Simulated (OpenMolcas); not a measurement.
**HCTH407/ANO-XS-VDZP (DKH2) run of C2H2F2 (SMILES C=C(F)F)**

We compute the energy of C2H2F2. 

The results are computed with OpenMolcas 26.06.

3 further runs of the same task are left out: 3 set aside as unsound or not needed.

**What was measured.**

From NIST CCCBDB, for the gas: dipole moment 1.38 D.

How close the calculation comes is told below.

**1. The structure to begin with**

C2H2F2 has 6 atoms, charge 0, and is taken as a singlet. SMILES: `C=C(F)F`. Geometry: relaxed at PBE0-D4/def2-TZVP.

Bond lengths: C1–C2 1.315 Å, C2–F3 1.313 Å, C2–F4 1.313 Å, C1–H5 1.079 Å, C1–H6 1.079 Å. Angles: C1–C2–F3 125.2°, C1–C2–F4 125.2°, F3–C2–F4 109.6°, C2–C1–H5 119.7°, C2–C1–H6 119.7°, H5–C1–H6 120.6°.

**2. A single-point energy at HCTH407/ANO-XS-VDZP (DKH2)**

Input file input.xyz:

```xyz
6

C     -0.115900     0.471000    -0.544400
C      0.105000    -0.394600     0.420100
F     -0.454900    -0.363600     1.607600
F      0.919200    -1.422100     0.343000
H      0.394200     0.360600    -1.488400
H     -0.805600     1.284800    -0.384200
```

Input file job.inp:

```
>>> EXPORT MOLCAS_PRINT=2

&GATEWAY
  COORD
  input.xyz
  BASIS
  ANO-XS-VDZP
  GROUP
  NoSym

&SEWARD
  RELATIVISTIC
  R02E00
  GRIDINPUT
  Grid=Coarse
  End of Grid

&SCF
  KSDFT
  GGA_XC_HCTH_407
  PRORBITALS
  1 1
```

On the command line:

```console
export MOLCAS_MEM=1860
pymolcas job.inp > job.log
```

Log:

```text
--- Start Module: gateway ---
[...]
--- Stop Module: gateway /rc=_RC_ALL_IS_WELL_ ---
--- Start Module: seward ---
[...]
      Basis functions           66
--- Stop Module: seward /rc=_RC_ALL_IS_WELL_ ---
[...]
--- Start Module: scf ---
[...]
       Convergence after  13 Iterations
[...]
::    Total KS-DFT energy                            -277.2086306777
[...]
      Total spin, S                                     0.0000000000
[...]
      Total electronic charge=   32.000000
      Total            charge=   -0.000000
[...]
      Dipole Moment (debye):
      Origin of the operator (angstrom)=    0.1293   -0.4898    0.5261
                   X= -1.4950E-01               Y=  5.8560E-01               Z= -6.5260E-01           Total=  8.8947E-01
      Quadrupole Moment (debye*angstrom):
[...]
--- Stop Module: scf /rc=_RC_ALL_IS_WELL_ ---
[...]
```

Wall time 4.2 s (1 thread of Arm Neoverse V1, shared host); peak memory 0.41 GiB.

**3. Summary of results**

At HCTH407/ANO-XS-VDZP (DKH2):

| quantity | value |
| --- | --- |
| total energy | -277.20863 Eh |
| dipole moment | 0.89 D |
| HOMO energy | -6.31 eV |
| LUMO energy | -0.22 eV |
| HOMO–LUMO gap | 6.08 eV |

**Reading.** Mulliken charges run from -0.41 on C1 to +0.29 on C2. The measured dipole moment is 1.38 D (NIST CCCBDB); the computed value is 0.49 D (36 %) too low.
